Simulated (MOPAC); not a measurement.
# C3H5NO (acrylamide) at PM7-

Wanted: a structure relaxation of C3H5NO (acrylamide). 

Program for the calculation: MOPAC 23.2.5.

4 further runs of the same task are left out: 4 set aside as unsound or not needed.

## 1. The system as given

The species is C3H5NO (10 atoms), meant as a singlet with charge 0. As SMILES, `C=CC(N)=O`. All atoms were displaced at random from a relaxed shape. The run starts from this shape.

Bond lengths: C1–C2 1.354 Å, C2–C3 1.483 Å, C3–N4 1.339 Å, C3–O5 1.232 Å, C1–H6 1.058 Å, C1–H7 1.116 Å, C2–H8 1.078 Å, N4–H9 1.014 Å, N4–H10 0.995 Å. Some angles: C1–C2–C3 122.1°, C2–C3–N4 114.5°, C2–C3–O5 121.9°, N4–C3–O5 123.6°, C1–C2–H8 119.6°, C3–C2–H8 118.3°, C2–C1–H6 123.9°, C2–C1–H7 116.7°, C3–N4–H9 118.6°, C3–N4–H10 123.3°.

## 2. A structure relaxation at PM7-

input.mop

```
PM7- CYCLES=300 GNORM=0.05 DISP PRECISE BONDS THREADS=1 AUX(PRECISION=6)
job C3H5NO

C     -0.546455    -0.306598     1.718198
C      0.228446     0.041336     0.664007
C     -0.259763    -0.042659    -0.733840
N      0.635180     0.329805    -1.658224
O     -1.393390    -0.440961    -1.003864
H     -0.230803    -0.252516     2.726238
H     -1.582801    -0.649435     1.487551
H      1.233224     0.393211     0.834402
H      0.375909     0.271156    -2.636857
H      1.560005     0.621765    -1.437485
```

Launch:

```bash
$ mopac input.mop
```

**Question.** What will come out? Wanted: total energy at the end; dipole moment; HOMO energy; LUMO energy; HOMO–LUMO gap; heat of formation.

Computed results:

At PM7-:

| quantity | value |
| --- | --- |
| total energy at the end | -33.71152 Eh |
| dipole moment | 3.56 D |
| HOMO energy | -10.31 eV |
| LUMO energy | -0.07 eV |
| HOMO–LUMO gap | 10.24 eV |
| heat of formation | -29.8 kcal/mol |

What this shows: At the final geometry: Bond lengths: C1–C2 1.334 Å, C2–C3 1.482 Å, C3–N4 1.386 Å, C3–O5 1.216 Å, C1–H6 1.081 Å, C1–H7 1.088 Å, C2–H8 1.086 Å, N4–H9 1.000 Å, N4–H10 0.993 Å. Some angles: C1–C2–C3 119.7°, C2–C3–N4 116.8°, C2–C3–O5 124.2°, N4–C3–O5 119.0°, C1–C2–H8 123.0°, C3–C2–H8 117.3°, C2–C1–H6 123.7°, C2–C1–H7 122.7°, C3–N4–H9 119.6°, C3–N4–H10 123.4°. The optimisation took 27 steps and changed the energy by -0.153 eV. The measured heat of formation at 298 K is -31.1 kcal/mol (CRC Handbook of Chemistry and Physics); the method is off by +1.3 kcal/mol.

**Sources of the measured values.**

CRC Handbook of Chemistry and Physics quotes, for the gas at 298.15 K: heat of formation -31.1 kcal/mol.

Time and hardware: the MOPAC run behind this (10 atoms in its input) needed 0.1 s on one thread of Arm Neoverse N1. The host was shared with other jobs.
